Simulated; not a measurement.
Task: InSb (zinc blende, space group No. 216) is relaxed with DFT-PBEsol with PAW potentials. What lattice parameters of the conventional cell result?

Result: a = 6.519 Å.

Task: Is it a metal or does it have a gap at this level?

Result: No gap at this level.

Measured, for comparison: gap (eV) 0.26 [E0, Γ; static lattice; as given in arXiv:2302.06325] against 0.00; a (Å) 6.468 [static lattice; 0 K; as given in Daniel Mejia-Rodriguez, S. B. Trickey, Physical review. B. (2018), arXiv:1807.09216] against 6.519. The calculation is for a static lattice.

Space group F-43m (zinc blende). The PBEsol relaxation kept the symmetry of its start. Scalar-relativistic: spin–orbit coupling is off unless named, which matters more the heavier the elements.

Potentials: the later of the program's two PAW sets.
